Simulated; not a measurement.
**BH3Cl (doublet): B3LYP, wB97X-V, wB97M-V over a scan of the distance B1–H4 along a hydrogen transfer, cc-pVDZ**

Aim: run BH3Cl (doublet) with these functionals over a scan of the distance B1–H4 along a hydrogen transfer, and hold them against the top wave-function level at the same points.

The runs use an electronic-structure code, Gaussian basis; cc-pVDZ, all electrons in the functionals.

To be run: B3LYP, wB97X-V, wB97M-V, at 1.110 Å; 1.194 Å; 1.299 Å; 1.404 Å; 1.510 Å; 1.615 Å; 1.721 Å; 1.826 Å; 1.932 Å.

7 further runs of the same task are left out: 1 for a known fault of the program, 6 that didn't finish.

### Step 1. The system

The geometry derives from fragments relaxed apart (PBE0/def2-TZVP) and kept rigid, so it is no stationary point. A hydrogen atom is moved between rigid fragments.

5 atoms, charge 0, spin multiplicity 2.

Atoms are counted from 1 here; the program's logs count them from 0.

Bond lengths: B1–H2 1.193 Å, B1–H3 1.193 Å, B1–H4 1.193 Å. Angles: H2–B1–H3 120.0°, H2–B1–H4 120.0°, H3–B1–H4 120.0°.

No dispersion term is added; wB97X-V, wB97M-V hold VV10 nonlocal correlation. B3LYP takes the VWN-RPA correlation.

The geometry shown and the zero of energy belong to the point 1.194 Å. The yardstick, UCCSDT(Q), and other wave-function levels (R restricted, U unrestricted, valence and pair active spaces) come from earlier runs.

### Step 2. B3LYP, 1.110 Å

in.yaml reads:

```yaml
crystal:
  periodic: [false, false, false]
  atoms:
    - {symbol: B, position_ang: [-2.359054, 0.000000, 0.000000]}
    - {symbol: H, position_ang: [-2.955787, 1.033571, 0.000000]}
    - {symbol: H, position_ang: [-2.955787, -1.033571, 0.000000]}
    - {symbol: H, position_ang: [-1.249054, 0.000000, 0.000000]}
    - {symbol: Cl, position_ang: [0.922946, 0.000000, 0.000000]}
basis:
  gaussian: {orbitals: cc-pVDZ}
magnetization: {spin_polarized: true, initial_magnetization: 1}
hamiltonian: {xc: {name: B3LYP}}
```

Launch:

```sh
$ dft run in.yaml --threads 1 --pin off --events-out ev --progress --plain --max-ram 2393MiB
```

The log of the run (excerpt; [...] marks lines left out):

```text
Functional definition: B3LYP
  name "B3LYP"
  cite "Stephens, Devlin, Chabalowski & Frisch, J. Phys. Chem. 98, 11623 (1994) doi:10.1021/j100096a001"
  cite "Becke, Phys. Rev. A 38, 3098 (1988) doi:10.1103/PhysRevA.38.3098"
  cite "Lee, Yang & Parr, Phys. Rev. B 37, 785 (1988) doi:10.1103/PhysRevB.37.785"
  cite "Vosko, Wilk & Nusair, Can. J. Phys. 58, 1200 (1980) doi:10.1139/p80-159"
[...]
453 factors; integrals over basis functions are off by at most 1.1e-3 eV
[...]
mean field -13245.59142138 eV, -486.7665065514 hartree, gradient 1.2e-5 eV, S^2 0.752261; 2 other end points of the search recorded, 0 dependent functions left out
reference -13245.59162982 eV, -486.7665142113 hartree; 13, 12 occupied and 34, 35 virtual orbitals, 453 factors
Total energy: -13245.59162982 eV, -486.7665142113 hartree
```

Run time: 2 s. Hardware: 1 thread of Arm Neoverse V2, shared host.

From the report: ⟨S²⟩ of the determinant 0.752 (pure doublet: 0.75).

### Step 3. B3LYP, 1.194 Å

in.yaml reads:

```yaml
crystal:
  periodic: [false, false, false]
  atoms:
    - {symbol: B, position_ang: [-2.360761, 0.000000, 0.000000]}
    - {symbol: H, position_ang: [-2.957494, 1.033571, 0.000000]}
    - {symbol: H, position_ang: [-2.957494, -1.033571, 0.000000]}
    - {symbol: H, position_ang: [-1.167295, 0.000000, 0.000000]}
    - {symbol: Cl, position_ang: [0.921239, 0.000000, 0.000000]}
basis:
  gaussian: {orbitals: cc-pVDZ}
magnetization: {spin_polarized: true, initial_magnetization: 1}
hamiltonian: {xc: {name: B3LYP}}
```

Launched as before.

The log of the run (excerpt; [...] marks lines left out):

```text
Functional definition: B3LYP
  name "B3LYP"
  cite "Stephens, Devlin, Chabalowski & Frisch, J. Phys. Chem. 98, 11623 (1994) doi:10.1021/j100096a001"
  cite "Becke, Phys. Rev. A 38, 3098 (1988) doi:10.1103/PhysRevA.38.3098"
  cite "Lee, Yang & Parr, Phys. Rev. B 37, 785 (1988) doi:10.1103/PhysRevB.37.785"
  cite "Vosko, Wilk & Nusair, Can. J. Phys. 58, 1200 (1980) doi:10.1139/p80-159"
[...]
453 factors; integrals over basis functions are off by at most 1.2e-3 eV
[...]
mean field -13245.76111430 eV, -486.7727426513 hartree, gradient 1.4e-5 eV, S^2 0.752575; 2 other end points of the search recorded, 0 dependent functions left out
reference -13245.76132194 eV, -486.7727502819 hartree; 13, 12 occupied and 34, 35 virtual orbitals, 453 factors
Total energy: -13245.76132194 eV, -486.7727502819 hartree
```

It took 1.4 s on 1 thread of Arm Neoverse V2, shared host.

From the report: ⟨S²⟩ of the determinant 0.753 (pure doublet: 0.75).

### Step 4. B3LYP, 1.299 Å

in.yaml reads:

```yaml
crystal:
  periodic: [false, false, false]
  atoms:
    - {symbol: B, position_ang: [-2.362919, 0.000000, 0.000000]}
    - {symbol: H, position_ang: [-2.959652, 1.033571, 0.000000]}
    - {symbol: H, position_ang: [-2.959652, -1.033571, 0.000000]}
    - {symbol: H, position_ang: [-1.063919, 0.000000, 0.000000]}
    - {symbol: Cl, position_ang: [0.919081, 0.000000, 0.000000]}
basis:
  gaussian: {orbitals: cc-pVDZ}
magnetization: {spin_polarized: true, initial_magnetization: 1}
hamiltonian: {xc: {name: B3LYP}}
```

Same command.

The log of the run (excerpt; [...] marks lines left out):

```text
Functional definition: B3LYP
  name "B3LYP"
  cite "Stephens, Devlin, Chabalowski & Frisch, J. Phys. Chem. 98, 11623 (1994) doi:10.1021/j100096a001"
  cite "Becke, Phys. Rev. A 38, 3098 (1988) doi:10.1103/PhysRevA.38.3098"
  cite "Lee, Yang & Parr, Phys. Rev. B 37, 785 (1988) doi:10.1103/PhysRevB.37.785"
  cite "Vosko, Wilk & Nusair, Can. J. Phys. 58, 1200 (1980) doi:10.1139/p80-159"
[...]
453 factors; integrals over basis functions are off by at most 1.5e-3 eV
[...]
mean field -13245.76093728 eV, -486.7727361458 hartree, gradient 2.0e-5 eV, S^2 0.753294; 2 other end points of the search recorded, 0 dependent functions left out
reference -13245.76114389 eV, -486.7727437386 hartree; 13, 12 occupied and 34, 35 virtual orbitals, 453 factors
Total energy: -13245.76114389 eV, -486.7727437386 hartree
```

It took 1.4 s on 1 thread of Arm Neoverse V2, shared host.

From the report: ⟨S²⟩ of the determinant 0.753 (pure doublet: 0.75).

From 1.194 Å: 0.0 kcal/mol.

### Step 5. B3LYP, 1.404 Å

in.yaml reads:

```yaml
crystal:
  periodic: [false, false, false]
  atoms:
    - {symbol: B, position_ang: [-2.365066, 0.000000, 0.000000]}
    - {symbol: H, position_ang: [-2.961799, 1.033571, 0.000000]}
    - {symbol: H, position_ang: [-2.961799, -1.033571, 0.000000]}
    - {symbol: H, position_ang: [-0.961066, 0.000000, 0.000000]}
    - {symbol: Cl, position_ang: [0.916934, 0.000000, 0.000000]}
basis:
  gaussian: {orbitals: cc-pVDZ}
magnetization: {spin_polarized: true, initial_magnetization: 1}
hamiltonian: {xc: {name: B3LYP}}
```

Launched as before.

The log of the run (excerpt; [...] marks lines left out):

```text
Functional definition: B3LYP
  name "B3LYP"
  cite "Stephens, Devlin, Chabalowski & Frisch, J. Phys. Chem. 98, 11623 (1994) doi:10.1021/j100096a001"
  cite "Becke, Phys. Rev. A 38, 3098 (1988) doi:10.1103/PhysRevA.38.3098"
  cite "Lee, Yang & Parr, Phys. Rev. B 37, 785 (1988) doi:10.1103/PhysRevB.37.785"
  cite "Vosko, Wilk & Nusair, Can. J. Phys. 58, 1200 (1980) doi:10.1139/p80-159"
[...]
455 factors; integrals over basis functions are off by at most 1.7e-3 eV
[...]
mean field -13245.64282243 eV, -486.7683955050 hartree, gradient 2.2e-5 eV, S^2 0.754531; 1 other end points of the search recorded, 0 dependent functions left out
reference -13245.64302824 eV, -486.7684030683 hartree; 13, 12 occupied and 34, 35 virtual orbitals, 455 factors
Total energy: -13245.64302824 eV, -486.7684030683 hartree
```

It took 1.2 s on 1 thread of Arm Neoverse V2, shared host.

From the report: ⟨S²⟩ of the determinant 0.755 (pure doublet: 0.75).

From 1.194 Å: +2.7 kcal/mol.

### Step 6. B3LYP, 1.510 Å

in.yaml reads:

```yaml
crystal:
  periodic: [false, false, false]
  atoms:
    - {symbol: B, position_ang: [-2.367234, 0.000000, 0.000000]}
    - {symbol: H, position_ang: [-2.963967, 1.033571, 0.000000]}
    - {symbol: H, position_ang: [-2.963967, -1.033571, 0.000000]}
    - {symbol: H, position_ang: [-0.857234, 0.000000, 0.000000]}
    - {symbol: Cl, position_ang: [0.914766, 0.000000, 0.000000]}
basis:
  gaussian: {orbitals: cc-pVDZ}
magnetization: {spin_polarized: true, initial_magnetization: 1}
hamiltonian: {xc: {name: B3LYP}}
```

Same command.

The log of the run (excerpt; [...] marks lines left out):

```text
Functional definition: B3LYP
  name "B3LYP"
  cite "Stephens, Devlin, Chabalowski & Frisch, J. Phys. Chem. 98, 11623 (1994) doi:10.1021/j100096a001"
  cite "Becke, Phys. Rev. A 38, 3098 (1988) doi:10.1103/PhysRevA.38.3098"
  cite "Lee, Yang & Parr, Phys. Rev. B 37, 785 (1988) doi:10.1103/PhysRevB.37.785"
  cite "Vosko, Wilk & Nusair, Can. J. Phys. 58, 1200 (1980) doi:10.1139/p80-159"
[...]
456 factors; integrals over basis functions are off by at most 1.7e-3 eV
[...]
mean field -13245.50121966 eV, -486.7631916992 hartree, gradient 2.9e-5 eV, S^2 0.756140; 1 other end points of the search recorded, 0 dependent functions left out
reference -13245.50142519 eV, -486.7631992522 hartree; 13, 12 occupied and 34, 35 virtual orbitals, 456 factors
Total energy: -13245.50142519 eV, -486.7631992522 hartree
```

Run time: 1.2 s. Hardware: 1 thread of Arm Neoverse V2, shared host.

From the report: ⟨S²⟩ of the determinant 0.756 (pure doublet: 0.75).

From 1.194 Å: +6.0 kcal/mol.

### Step 7. B3LYP, 1.615 Å

in.yaml reads:

```yaml
crystal:
  periodic: [false, false, false]
  atoms:
    - {symbol: B, position_ang: [-2.369381, 0.000000, 0.000000]}
    - {symbol: H, position_ang: [-2.966114, 1.033571, 0.000000]}
    - {symbol: H, position_ang: [-2.966114, -1.033571, 0.000000]}
    - {symbol: H, position_ang: [-0.754381, 0.000000, 0.000000]}
    - {symbol: Cl, position_ang: [0.912619, 0.000000, 0.000000]}
basis:
  gaussian: {orbitals: cc-pVDZ}
magnetization: {spin_polarized: true, initial_magnetization: 1}
hamiltonian: {xc: {name: B3LYP}}
```

Same command.

The log of the run (excerpt; [...] marks lines left out):

```text
Functional definition: B3LYP
  name "B3LYP"
  cite "Stephens, Devlin, Chabalowski & Frisch, J. Phys. Chem. 98, 11623 (1994) doi:10.1021/j100096a001"
  cite "Becke, Phys. Rev. A 38, 3098 (1988) doi:10.1103/PhysRevA.38.3098"
  cite "Lee, Yang & Parr, Phys. Rev. B 37, 785 (1988) doi:10.1103/PhysRevB.37.785"
  cite "Vosko, Wilk & Nusair, Can. J. Phys. 58, 1200 (1980) doi:10.1139/p80-159"
[...]
458 factors; integrals over basis functions are off by at most 1.4e-3 eV
[...]
mean field -13245.41018811 eV, -486.7598463515 hartree, gradient 2.1e-5 eV, S^2 0.756980; 0 other end points of the search recorded, 0 dependent functions left out
reference -13245.41039410 eV, -486.7598539215 hartree; 13, 12 occupied and 34, 35 virtual orbitals, 458 factors
Total energy: -13245.41039410 eV, -486.7598539215 hartree
```

Run time: 1.2 s. Hardware: 1 thread of Arm Neoverse V2, shared host.

From the report: ⟨S²⟩ of the determinant 0.757 (pure doublet: 0.75).

From 1.194 Å: +8.1 kcal/mol.

### Step 8. B3LYP, 1.721 Å

in.yaml reads:

```yaml
crystal:
  periodic: [false, false, false]
  atoms:
    - {symbol: B, position_ang: [-2.371549, 0.000000, 0.000000]}
    - {symbol: H, position_ang: [-2.968282, 1.033571, 0.000000]}
    - {symbol: H, position_ang: [-2.968282, -1.033571, 0.000000]}
    - {symbol: H, position_ang: [-0.650549, 0.000000, 0.000000]}
    - {symbol: Cl, position_ang: [0.910451, 0.000000, 0.000000]}
basis:
  gaussian: {orbitals: cc-pVDZ}
magnetization: {spin_polarized: true, initial_magnetization: 1}
hamiltonian: {xc: {name: B3LYP}}
```

The command is unchanged.

The log of the run (excerpt; [...] marks lines left out):

```text
Functional definition: B3LYP
  name "B3LYP"
  cite "Stephens, Devlin, Chabalowski & Frisch, J. Phys. Chem. 98, 11623 (1994) doi:10.1021/j100096a001"
  cite "Becke, Phys. Rev. A 38, 3098 (1988) doi:10.1103/PhysRevA.38.3098"
  cite "Lee, Yang & Parr, Phys. Rev. B 37, 785 (1988) doi:10.1103/PhysRevB.37.785"
  cite "Vosko, Wilk & Nusair, Can. J. Phys. 58, 1200 (1980) doi:10.1139/p80-159"
[...]
458 factors; integrals over basis functions are off by at most 1.5e-3 eV
[...]
mean field -13245.40493273 eV, -486.7596532201 hartree, gradient 2.6e-5 eV, S^2 0.755900; 0 other end points of the search recorded, 0 dependent functions left out
reference -13245.40513986 eV, -486.7596608318 hartree; 13, 12 occupied and 34, 35 virtual orbitals, 458 factors
Total energy: -13245.40513986 eV, -486.7596608318 hartree
```

Wall time 1.2 s (1 thread of Arm Neoverse V2, shared host).

From the report: ⟨S²⟩ of the determinant 0.756 (pure doublet: 0.75).

From 1.194 Å: +8.2 kcal/mol.

### Step 9. B3LYP, 1.826 Å

in.yaml reads:

```yaml
crystal:
  periodic: [false, false, false]
  atoms:
    - {symbol: B, position_ang: [-2.373696, 0.000000, 0.000000]}
    - {symbol: H, position_ang: [-2.970429, 1.033571, 0.000000]}
    - {symbol: H, position_ang: [-2.970429, -1.033571, 0.000000]}
    - {symbol: H, position_ang: [-0.547696, 0.000000, 0.000000]}
    - {symbol: Cl, position_ang: [0.908304, 0.000000, 0.000000]}
basis:
  gaussian: {orbitals: cc-pVDZ}
magnetization: {spin_polarized: true, initial_magnetization: 1}
hamiltonian: {xc: {name: B3LYP}}
```

Launched as before.

The log of the run (excerpt; [...] marks lines left out):

```text
Functional definition: B3LYP
  name "B3LYP"
  cite "Stephens, Devlin, Chabalowski & Frisch, J. Phys. Chem. 98, 11623 (1994) doi:10.1021/j100096a001"
  cite "Becke, Phys. Rev. A 38, 3098 (1988) doi:10.1103/PhysRevA.38.3098"
  cite "Lee, Yang & Parr, Phys. Rev. B 37, 785 (1988) doi:10.1103/PhysRevB.37.785"
  cite "Vosko, Wilk & Nusair, Can. J. Phys. 58, 1200 (1980) doi:10.1139/p80-159"
[...]
456 factors; integrals over basis functions are off by at most 1.9e-3 eV
[...]
mean field -13245.46422364 eV, -486.7618321206 hartree, gradient 7.9e-5 eV, S^2 0.753853; 0 other end points of the search recorded, 0 dependent functions left out
reference -13245.46443218 eV, -486.7618397842 hartree; 13, 12 occupied and 34, 35 virtual orbitals, 456 factors
Total energy: -13245.46443218 eV, -486.7618397842 hartree
```

Run time: 1.1 s. Hardware: 1 thread of Arm Neoverse V2, shared host.

From the report: ⟨S²⟩ of the determinant 0.754 (pure doublet: 0.75).

From 1.194 Å: +6.8 kcal/mol.

### Step 10. B3LYP, 1.932 Å

in.yaml reads:

```yaml
crystal:
  periodic: [false, false, false]
  atoms:
    - {symbol: B, position_ang: [-2.375864, 0.000000, 0.000000]}
    - {symbol: H, position_ang: [-2.972597, 1.033571, 0.000000]}
    - {symbol: H, position_ang: [-2.972597, -1.033571, 0.000000]}
    - {symbol: H, position_ang: [-0.443864, 0.000000, 0.000000]}
    - {symbol: Cl, position_ang: [0.906136, 0.000000, 0.000000]}
basis:
  gaussian: {orbitals: cc-pVDZ}
magnetization: {spin_polarized: true, initial_magnetization: 1}
hamiltonian: {xc: {name: B3LYP}}
```

Launched as before.

The log of the run (excerpt; [...] marks lines left out):

```text
Functional definition: B3LYP
  name "B3LYP"
  cite "Stephens, Devlin, Chabalowski & Frisch, J. Phys. Chem. 98, 11623 (1994) doi:10.1021/j100096a001"
  cite "Becke, Phys. Rev. A 38, 3098 (1988) doi:10.1103/PhysRevA.38.3098"
  cite "Lee, Yang & Parr, Phys. Rev. B 37, 785 (1988) doi:10.1103/PhysRevB.37.785"
  cite "Vosko, Wilk & Nusair, Can. J. Phys. 58, 1200 (1980) doi:10.1139/p80-159"
[...]
459 factors; integrals over basis functions are off by at most 1.8e-3 eV
[...]
mean field -13245.50131396 eV, -486.7631951646 hartree, gradient 5.4e-5 eV, S^2 0.752340; 0 other end points of the search recorded, 0 dependent functions left out
reference -13245.50152383 eV, -486.7632028772 hartree; 13, 12 occupied and 34, 35 virtual orbitals, 459 factors
Total energy: -13245.50152383 eV, -486.7632028772 hartree
```

Wall time 1.1 s (1 thread of Arm Neoverse V2, shared host).

From the report: ⟨S²⟩ of the determinant 0.752 (pure doublet: 0.75).

From 1.194 Å: +6.0 kcal/mol.

### Step 11. wB97X-V, 1.110 Å

in.yaml reads:

```yaml
crystal:
  periodic: [false, false, false]
  atoms:
    - {symbol: B, position_ang: [-2.359054, 0.000000, 0.000000]}
    - {symbol: H, position_ang: [-2.955787, 1.033571, 0.000000]}
    - {symbol: H, position_ang: [-2.955787, -1.033571, 0.000000]}
    - {symbol: H, position_ang: [-1.249054, 0.000000, 0.000000]}
    - {symbol: Cl, position_ang: [0.922946, 0.000000, 0.000000]}
basis:
  gaussian: {orbitals: cc-pVDZ}
magnetization: {spin_polarized: true, initial_magnetization: 1}
hamiltonian: {xc: {name: wB97X-V}}
```

The command is unchanged.

The log of the run (excerpt; [...] marks lines left out):

```text
Functional definition: wB97X-V
  name "wB97X-V"
  cite "Mardirossian & Head-Gordon, Phys. Chem. Chem. Phys. 16, 9904 (2014) doi:10.1039/C3CP54374A"
  cite "Becke, J. Chem. Phys. 107, 8554 (1997) doi:10.1063/1.475007"
  cite "Vydrov & Van Voorhis, J. Chem. Phys. 133, 244103 (2010) doi:10.1063/1.3521275"
[...]
      + integral(e_c_pw_opposite_spin*poly(b97_u_opposite, cos0, cos1)) + vv10(b, c)
453 factors; integrals over basis functions are off by at most 1.1e-3 eV
145 factors; integrals over basis functions are off by at most 3.5e-5 eV
[...]
mean field -13242.77385932 eV, -486.6629630555 hartree, gradient 9.9e-6 eV, S^2 0.752613; 2 other end points of the search recorded, 0 dependent functions left out
reference -13242.77385805 eV, -486.6629630088 hartree; 13, 12 occupied and 34, 35 virtual orbitals, 453 factors
Total energy: -13242.77385805 eV, -486.6629630088 hartree
```

Run time: 7 s. Hardware: 1 thread of Arm Neoverse V2, shared host.

From the report: ⟨S²⟩ of the determinant 0.753 (pure doublet: 0.75).

### Step 12. wB97X-V, 1.194 Å

in.yaml reads:

```yaml
crystal:
  periodic: [false, false, false]
  atoms:
    - {symbol: B, position_ang: [-2.360761, 0.000000, 0.000000]}
    - {symbol: H, position_ang: [-2.957494, 1.033571, 0.000000]}
    - {symbol: H, position_ang: [-2.957494, -1.033571, 0.000000]}
    - {symbol: H, position_ang: [-1.167295, 0.000000, 0.000000]}
    - {symbol: Cl, position_ang: [0.921239, 0.000000, 0.000000]}
basis:
  gaussian: {orbitals: cc-pVDZ}
magnetization: {spin_polarized: true, initial_magnetization: 1}
hamiltonian: {xc: {name: wB97X-V}}
```

The command is unchanged.

The log of the run (excerpt; [...] marks lines left out):

```text
Functional definition: wB97X-V
  name "wB97X-V"
  cite "Mardirossian & Head-Gordon, Phys. Chem. Chem. Phys. 16, 9904 (2014) doi:10.1039/C3CP54374A"
  cite "Becke, J. Chem. Phys. 107, 8554 (1997) doi:10.1063/1.475007"
  cite "Vydrov & Van Voorhis, J. Chem. Phys. 133, 244103 (2010) doi:10.1063/1.3521275"
[...]
      + integral(e_c_pw_opposite_spin*poly(b97_u_opposite, cos0, cos1)) + vv10(b, c)
453 factors; integrals over basis functions are off by at most 1.2e-3 eV
145 factors; integrals over basis functions are off by at most 3.4e-5 eV
[...]
mean field -13242.93355299 eV, -486.6688316897 hartree, gradient 1.4e-5 eV, S^2 0.753258; 2 other end points of the search recorded, 0 dependent functions left out
reference -13242.93355172 eV, -486.6688316429 hartree; 13, 12 occupied and 34, 35 virtual orbitals, 453 factors
Total energy: -13242.93355172 eV, -486.6688316429 hartree
```

It took 6 s on 1 thread of Arm Neoverse V2, shared host.

From the report: ⟨S²⟩ of the determinant 0.753 (pure doublet: 0.75).

### Step 13. wB97X-V, 1.299 Å

in.yaml reads:

```yaml
crystal:
  periodic: [false, false, false]
  atoms:
    - {symbol: B, position_ang: [-2.362919, 0.000000, 0.000000]}
    - {symbol: H, position_ang: [-2.959652, 1.033571, 0.000000]}
    - {symbol: H, position_ang: [-2.959652, -1.033571, 0.000000]}
    - {symbol: H, position_ang: [-1.063919, 0.000000, 0.000000]}
    - {symbol: Cl, position_ang: [0.919081, 0.000000, 0.000000]}
basis:
  gaussian: {orbitals: cc-pVDZ}
magnetization: {spin_polarized: true, initial_magnetization: 1}
hamiltonian: {xc: {name: wB97X-V}}
```

Same command.

The log of the run:

```text
Functional definition: wB97X-V
  name "wB97X-V"
  cite "Mardirossian & Head-Gordon, Phys. Chem. Chem. Phys. 16, 9904 (2014) doi:10.1039/C3CP54374A"
  cite "Becke, J. Chem. Phys. 107, 8554 (1997) doi:10.1063/1.475007"
  cite "Vydrov & Van Voorhis, J. Chem. Phys. 133, 244103 (2010) doi:10.1063/1.3521275"
  parameter omega = 0.3/bohr
  parameter cx = 0.167
  parameter cx1 = 0.603
  parameter cx2 = 1.194
  parameter css0 = 0.556
  parameter css1 = -0.257
  parameter cos0 = 1.219
  parameter cos1 = -1.850
  parameter b = 6.0
  parameter c = 0.01
  exchange = spin_sum(e_x_unif_sr(omega)*poly(b97_u_x, 1 - cx, cx1, cx2)) + cx*exact_x_sr(omega) + exact_x_lr(omega)
  correlation = spin_sum(e_c_pw_same_spin*poly(b97_u_same, css0, css1))
      + integral(e_c_pw_opposite_spin*poly(b97_u_opposite, cos0, cos1)) + vv10(b, c)
453 factors; integrals over basis functions are off by at most 1.5e-3 eV
145 factors; integrals over basis functions are off by at most 3.3e-5 eV
mean field evaluation 1: about -13241.8629 eV, gradient 8.9e0 eV
mean field evaluation 2: about -13242.5773 eV, gradient 6.1e0 eV
mean field evaluation 4: about -13242.8534 eV, gradient 5.2e-1 eV
mean field evaluation 8: about -13242.9137 eV, gradient 6.2e-2 eV
mean field evaluation 16: about -13242.9138 eV, gradient 1.7e-5 eV
mean field -13242.91375699 eV, -486.6681042001 hartree, gradient 1.7e-5 eV, S^2 0.754822; 2 other end points of the search recorded, 0 dependent functions left out
reference -13242.91375572 eV, -486.6681041534 hartree; 13, 12 occupied and 34, 35 virtual orbitals, 453 factors
Total energy: -13242.91375572 eV, -486.6681041534 hartree
```

Wall time 5.5 s (1 thread of Arm Neoverse V2, shared host).

From the report: ⟨S²⟩ of the determinant 0.755 (pure doublet: 0.75).

From 1.194 Å: +0.5 kcal/mol.

(Part 1 of 3 ends here.)
